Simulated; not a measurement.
**The nitrogen atom (quartet): density functionals in def2-QZVPP**

What do functionals of several rungs give for the nitrogen atom (quartet)?

Computed with an electronic-structure code, Gaussian basis. Level: def2-QZVPP, all electrons in the functionals, frozen cores in the correlation of double hybrids and RPA.

To be run: SPW92, PBE, BLYP, revPBE, r2SCAN, B97M-V, PBE0, B3LYP, r2SCANh, r2SCAN0, BHLYP, CAM-B3LYP, wB97X-V, wB97M-V, HSE06, B2PLYP, PBE-QIDH.

## (1) The atom

A free atom, in its lowest state of this spin that the program finds.

1 atom, charge 0, spin multiplicity 4.

No dispersion term is added; B97M-V, wB97X-V, wB97M-V hold VV10 nonlocal correlation. B3LYP takes the VWN-RPA correlation. HSE06 is the plane-wave form.

## (2) SPW92 (unrestricted)

Contents of in.yaml:

```yaml
crystal:
  periodic: [false, false, false]
  atoms:
    - {symbol: N, position_ang: [0.000000, 0.000000, 0.000000]}
basis:
  gaussian: {orbitals: "def2-QZVPP.json"}
magnetization: {spin_polarized: true, initial_magnetization: 3}
hamiltonian: {xc: {name: SPW92}}
```

Launch:

```bash
> dft run in.yaml --threads 1 --pin off --events-out ev --progress --plain --max-ram 2611MiB
```

Standard output:

```text
Functional definition: SPW92
  name "SPW92"
  cite "Dirac, Proc. Camb. Phil. Soc. 26, 376 (1930) doi:10.1017/S0305004100016108"
  cite "Slater, Phys. Rev. 81, 385 (1951) doi:10.1103/PhysRev.81.385"
  cite "Perdew & Wang, Phys. Rev. B 45, 13244 (1992) doi:10.1103/PhysRevB.45.13244"
  exchange = slater_x
  correlation = pw_c
171 factors; their error is unknown
mean field evaluation 1: about -1472.7140 eV, gradient 9.2e0 eV
mean field evaluation 2: about -1472.7407 eV, gradient 8.8e0 eV
mean field evaluation 4: about -1473.0611 eV, gradient 4.4e-3 eV
mean field evaluation 8: about -1473.0608 eV, gradient 2.3e-5 eV
mean field -1473.06078686 eV, -54.1339854407 hartree, gradient 2.3e-5 eV, S^2 3.753031; 0 other end points of the search recorded, 0 dependent functions left out
reference -1473.06080930 eV, -54.1339862652 hartree; 5, 2 occupied and 52, 55 virtual orbitals, 171 factors
Total energy: -1473.06080930 eV, -54.1339862652 hartree
```

It took 0.33 s on 1 thread of Intel Xeon, shared host.

From the report: ⟨S²⟩ of the determinant 3.753 (pure quartet: 3.75).

## (3) PBE (unrestricted)

in.yaml, as its differences from that of step 2:

```diff
@@ -7,2 +7,3 @@
 magnetization: {spin_polarized: true, initial_magnetization: 3}
-hamiltonian: {xc: {name: SPW92}}
+hamiltonian: {xc: {name: PBE}}
+output: {orbitals: {seedname: orbitals}}
```

Launched as before.

Standard output:

```text
Functional definition: PBE
  name "PBE"
  cite "Perdew, Burke & Ernzerhof, Phys. Rev. Lett. 77, 3865 (1996) doi:10.1103/PhysRevLett.77.3865"
  parent pbe
  parameter kappa = 0.804
  parameter beta = 0.06672455060314922
  exchange = pbe_x(kappa = kappa, mu = beta*pi^2/3)
  correlation = pbe_c(beta = beta)
171 factors; their error is unknown
mean field evaluation 1: about -1483.6078 eV, gradient 9.5e0 eV
mean field evaluation 2: about -1483.6447 eV, gradient 8.8e0 eV
mean field evaluation 4: about -1483.9802 eV, gradient 6.3e-3 eV
mean field evaluation 8: about -1483.9797 eV, gradient 2.7e-4 eV
mean field -1483.97965152 eV, -54.5352463159 hartree, gradient 2.8e-5 eV, S^2 3.752378; 0 other end points of the search recorded, 0 dependent functions left out
reference -1483.97968244 eV, -54.5352474521 hartree; 5, 2 occupied and 52, 55 virtual orbitals, 171 factors
Total energy: -1483.97968244 eV, -54.5352474521 hartree
```

Run time: 0.4 s. Hardware: 1 thread of Intel Xeon, shared host.

From the report: ⟨S²⟩ of the determinant 3.752 (pure quartet: 3.75).

## (4) BLYP (unrestricted)

in.yaml, as its differences from that of step 3:

```diff
@@ -7,3 +7,2 @@
 magnetization: {spin_polarized: true, initial_magnetization: 3}
-hamiltonian: {xc: {name: PBE}}
-output: {orbitals: {seedname: orbitals}}
+hamiltonian: {xc: {name: BLYP}}
```

The command is unchanged.

Standard output:

```text
Functional definition: BLYP
  name "BLYP"
  cite "Becke, Phys. Rev. A 38, 3098 (1988) doi:10.1103/PhysRevA.38.3098"
  cite "Lee, Yang & Parr, Phys. Rev. B 37, 785 (1988) doi:10.1103/PhysRevB.37.785"
  parameter beta = 0.0042
  parameter a = 0.04918
  parameter b = 0.132
  parameter c = 0.2533
  parameter d = 0.349
  exchange = b88_x(beta = beta)
  correlation = lyp_c(a = a, b = b, c = c, d = d)
171 factors; their error is unknown
mean field evaluation 1: about -1485.1145 eV, gradient 1.0e1 eV
mean field evaluation 2: about -1485.1164 eV, gradient 1.0e1 eV
mean field evaluation 4: about -1485.5442 eV, gradient 1.5e-2 eV
mean field evaluation 8: about -1485.5437 eV, gradient 9.6e-5 eV
mean field -1485.54372450 eV, -54.5927249377 hartree, gradient 2.3e-6 eV, S^2 3.752890; 0 other end points of the search recorded, 0 dependent functions left out
reference -1485.54395197 eV, -54.5927332969 hartree; 5, 2 occupied and 52, 55 virtual orbitals, 171 factors
Total energy: -1485.54395197 eV, -54.5927332969 hartree
```

Run time: 0.33 s. Hardware: 1 thread of Intel Xeon, shared host.

From the report: ⟨S²⟩ of the determinant 3.753 (pure quartet: 3.75).

## (5) revPBE (unrestricted)

in.yaml, as its differences from that of step 4:

```diff
@@ -7,2 +7,2 @@
 magnetization: {spin_polarized: true, initial_magnetization: 3}
-hamiltonian: {xc: {name: BLYP}}
+hamiltonian: {xc: {name: revPBE}}
```

Same command.

Standard output:

```text
Functional definition: revPBE
  name "revPBE"
  cite "Zhang & Yang, Phys. Rev. Lett. 80, 890 (1998) doi:10.1103/PhysRevLett.80.890"
  cite "Perdew, Burke & Ernzerhof, Phys. Rev. Lett. 77, 3865 (1996) doi:10.1103/PhysRevLett.77.3865"
  parameter kappa = 1.245
  parameter beta = 0.06672455060314922
  exchange = pbe_x(kappa = kappa, mu = beta*pi^2/3)
  correlation = pbe_c(beta = beta)
171 factors; their error is unknown
mean field evaluation 1: about -1485.1327 eV, gradient 9.3e0 eV
mean field evaluation 2: about -1485.1778 eV, gradient 8.4e0 eV
mean field evaluation 4: about -1485.4895 eV, gradient 3.2e-3 eV
mean field evaluation 8: about -1485.4892 eV, gradient 2.7e-5 eV
mean field -1485.48918045 eV, -54.5907204809 hartree, gradient 6.1e-5 eV, S^2 3.752499; 0 other end points of the search recorded, 0 dependent functions left out
reference -1485.48921867 eV, -54.5907218855 hartree; 5, 2 occupied and 52, 55 virtual orbitals, 171 factors
Total energy: -1485.48921867 eV, -54.5907218855 hartree
```

It took 0.34 s on 1 thread of Intel Xeon, shared host.

From the report: ⟨S²⟩ of the determinant 3.752 (pure quartet: 3.75).

## (6) r2SCAN (unrestricted)

in.yaml, as its differences from that of step 5:

```diff
@@ -7,2 +7,2 @@
 magnetization: {spin_polarized: true, initial_magnetization: 3}
-hamiltonian: {xc: {name: revPBE}}
+hamiltonian: {xc: {name: r2SCAN}}
```

Same command.

Standard output:

```text
Functional definition: r2SCAN
  name "r2SCAN"
  cite "Furness, Kaplan, Ning, Perdew & Sun, J. Phys. Chem. Lett. 11, 8208 (2020) doi:10.1021/acs.jpclett.0c02405"
  cite "Furness, Kaplan, Ning, Perdew & Sun, J. Phys. Chem. Lett. 11, 9248 (2020) doi:10.1021/acs.jpclett.0c03077"
  parent r2scan
  parameter k0 = 0.174
  parameter k1 = 0.065
  parameter a1 = 4.9479
  exchange = r2scan_x(k0 = k0, k1 = k1, a1 = a1)
  correlation = r2scan_c
171 factors; their error is unknown
mean field evaluation 1: about -1485.0455 eV, gradient 8.5e0 eV
mean field evaluation 2: about -1485.1687 eV, gradient 5.6e0 eV
mean field evaluation 4: about -1485.2908 eV, gradient 4.6e-3 eV
mean field evaluation 8: about -1485.2878 eV, gradient 3.9e-4 eV
mean field -1485.28780048 eV, -54.5833199035 hartree, gradient 1.3e-5 eV, S^2 3.754494; 0 other end points of the search recorded, 0 dependent functions left out
reference -1485.28780909 eV, -54.5833202200 hartree; 5, 2 occupied and 52, 55 virtual orbitals, 171 factors
Total energy: -1485.28780909 eV, -54.5833202200 hartree
```

Wall time 0.79 s (1 thread of Intel Xeon, shared host).

From the report: ⟨S²⟩ of the determinant 3.754 (pure quartet: 3.75).

## (7) B97M-V (unrestricted)

in.yaml, as its differences from that of step 6:

```diff
@@ -7,2 +7,2 @@
 magnetization: {spin_polarized: true, initial_magnetization: 3}
-hamiltonian: {xc: {name: r2SCAN}}
+hamiltonian: {xc: {name: B97M-V}}
```

The command is unchanged.

Standard output, shortened:

```text
Functional definition: B97M-V
  name "B97M-V"
  cite "Mardirossian & Head-Gordon, J. Chem. Phys. 142, 074111 (2015) doi:10.1063/1.4907719"
  cite "Becke, J. Chem. Phys. 107, 8554 (1997) doi:10.1063/1.475007"
  cite "Vydrov & Van Voorhis, J. Chem. Phys. 133, 244103 (2010) doi:10.1063/1.3521275"
  # Of w^i u^j: cxij and so on, Table III.
[...]
  gx(w, u) = cx00 + cx01*u + cx02*u^2 + (cx10 + cx11*u)*w
  gss(w, u) = css00 + css02*u^2 + css10*w + (css32*w^3 + css42*w^4)*u^2
  gos(w, u) = cos00 + cos01*u + cos03*u^3 + cos10*w + cos32*w^3*u^2
[...]
      + integral(e_c_pw_mod_opposite_spin*gos(b97_w_opposite, b97_u_opposite)) + vv10(b, c)
171 factors; their error is unknown
[...]
mean field -1485.76388652 eV, -54.6008157428 hartree, gradient 1.7e-5 eV, S^2 3.756489; 0 other end points of the search recorded, 0 dependent functions left out
reference -1485.76392419 eV, -54.6008171271 hartree; 5, 2 occupied and 52, 55 virtual orbitals, 171 factors
Total energy: -1485.76392419 eV, -54.6008171271 hartree
```

Run time: 0.85 s. Hardware: 1 thread of Intel Xeon, shared host.

From the report: ⟨S²⟩ of the determinant 3.756 (pure quartet: 3.75).

## (8) PBE0 (unrestricted)

in.yaml, as its differences from that of step 7:

```diff
@@ -7,2 +7,3 @@
 magnetization: {spin_polarized: true, initial_magnetization: 3}
-hamiltonian: {xc: {name: B97M-V}}
+hamiltonian: {xc: {name: PBE0}}
+output: {orbitals: {seedname: orbitals}}
```

The command is unchanged.

Standard output:

```text
Functional definition: PBE0
  name "PBE0"
  cite "Adamo & Barone, J. Chem. Phys. 110, 6158 (1999) doi:10.1063/1.478522"
  cite "Perdew, Burke & Ernzerhof, Phys. Rev. Lett. 77, 3865 (1996) doi:10.1103/PhysRevLett.77.3865"
  parent pbe
  parameter a = 0.25
  parameter kappa = 0.804
  parameter beta = 0.06672455060314922
  exchange = (1 - a)*pbe_x(kappa = kappa, mu = beta*pi^2/3) + a*exact_x
  correlation = pbe_c(beta = beta)
171 factors; their error is unknown
mean field evaluation 1: about -1484.1187 eV, gradient 6.7e0 eV
mean field evaluation 2: about -1484.2217 eV, gradient 3.8e0 eV
mean field evaluation 4: about -1484.2773 eV, gradient 6.2e-3 eV
mean field evaluation 8: about -1484.2792 eV, gradient 1.6e-4 eV
mean field -1484.27923412 eV, -54.5462557731 hartree, gradient 7.9e-6 eV, S^2 3.752879; 0 other end points of the search recorded, 0 dependent functions left out
reference -1484.27925482 eV, -54.5462565339 hartree; 5, 2 occupied and 52, 55 virtual orbitals, 171 factors
Total energy: -1484.27925482 eV, -54.5462565339 hartree
```

It took 0.43 s on 1 thread of Intel Xeon, shared host.

From the report: ⟨S²⟩ of the determinant 3.753 (pure quartet: 3.75).

## (9) B3LYP (unrestricted)

in.yaml, as its differences from that of step 8:

```diff
@@ -7,3 +7,2 @@
 magnetization: {spin_polarized: true, initial_magnetization: 3}
-hamiltonian: {xc: {name: PBE0}}
-output: {orbitals: {seedname: orbitals}}
+hamiltonian: {xc: {name: B3LYP}}
```

Launched as before.

Standard output:

```text
Functional definition: B3LYP
  name "B3LYP"
  cite "Stephens, Devlin, Chabalowski & Frisch, J. Phys. Chem. 98, 11623 (1994) doi:10.1021/j100096a001"
  cite "Becke, Phys. Rev. A 38, 3098 (1988) doi:10.1103/PhysRevA.38.3098"
  cite "Lee, Yang & Parr, Phys. Rev. B 37, 785 (1988) doi:10.1103/PhysRevB.37.785"
  cite "Vosko, Wilk & Nusair, Can. J. Phys. 58, 1200 (1980) doi:10.1139/p80-159"
  parameter a0 = 0.2
  parameter ax = 0.72
  parameter ac = 0.81
  exchange = (1 - a0 - ax)*slater_x + ax*b88_x + a0*exact_x
  correlation = (1 - ac)*vwn_rpa_c + ac*lyp_c
171 factors; their error is unknown
mean field evaluation 1: about -1485.7020 eV, gradient 7.7e0 eV
mean field evaluation 2: about -1485.8157 eV, gradient 5.2e0 eV
mean field evaluation 4: about -1485.9225 eV, gradient 3.4e-3 eV
mean field evaluation 8: about -1485.9241 eV, gradient 6.9e-5 eV
mean field -1485.92414666 eV, -54.6067051942 hartree, gradient 6.9e-5 eV, S^2 3.753375; 0 other end points of the search recorded, 0 dependent functions left out
reference -1485.92430472 eV, -54.6067110026 hartree; 5, 2 occupied and 52, 55 virtual orbitals, 171 factors
Total energy: -1485.92430472 eV, -54.6067110026 hartree
```

It took 0.37 s on 1 thread of Intel Xeon, shared host.

From the report: ⟨S²⟩ of the determinant 3.753 (pure quartet: 3.75).

## (10) r2SCANh (unrestricted)

in.yaml, as its differences from that of step 9:

```diff
@@ -7,2 +7,2 @@
 magnetization: {spin_polarized: true, initial_magnetization: 3}
-hamiltonian: {xc: {name: B3LYP}}
+hamiltonian: {xc: {name: r2SCANh}}
```

The command is unchanged.

Standard output:

```text
Functional definition: r2SCANh
  name "r2SCANh"
  cite "Bursch, Neugebauer, Ehlert & Grimme, J. Chem. Phys. 156, 134105 (2022) doi:10.1063/5.0086040"
  cite "Furness, Kaplan, Ning, Perdew & Sun, J. Phys. Chem. Lett. 11, 8208 (2020) doi:10.1021/acs.jpclett.0c02405"
  cite "Furness, Kaplan, Ning, Perdew & Sun, J. Phys. Chem. Lett. 11, 9248 (2020) doi:10.1021/acs.jpclett.0c03077"
  parent r2scan
  parameter a = 0.1
  parameter k0 = 0.174
  parameter k1 = 0.065
  parameter a1 = 4.9479
  exchange = (1 - a)*r2scan_x(k0 = k0, k1 = k1, a1 = a1) + a*exact_x
  correlation = r2scan_c
171 factors; their error is unknown
mean field evaluation 1: about -1485.1072 eV, gradient 7.6e0 eV
mean field evaluation 2: about -1485.2218 eV, gradient 4.3e0 eV
mean field evaluation 4: about -1485.2911 eV, gradient 5.0e-3 eV
mean field evaluation 8: about -1485.2891 eV, gradient 3.5e-4 eV
mean field -1485.28909183 eV, -54.5833673597 hartree, gradient 2.8e-5 eV, S^2 3.754614; 0 other end points of the search recorded, 0 dependent functions left out
reference -1485.28909965 eV, -54.5833676469 hartree; 5, 2 occupied and 52, 55 virtual orbitals, 171 factors
Total energy: -1485.28909965 eV, -54.5833676469 hartree
```

Run time: 0.64 s. Hardware: 1 thread of Intel Xeon, shared host.

From the report: ⟨S²⟩ of the determinant 3.755 (pure quartet: 3.75).

(Continued in part 2 of 2.)
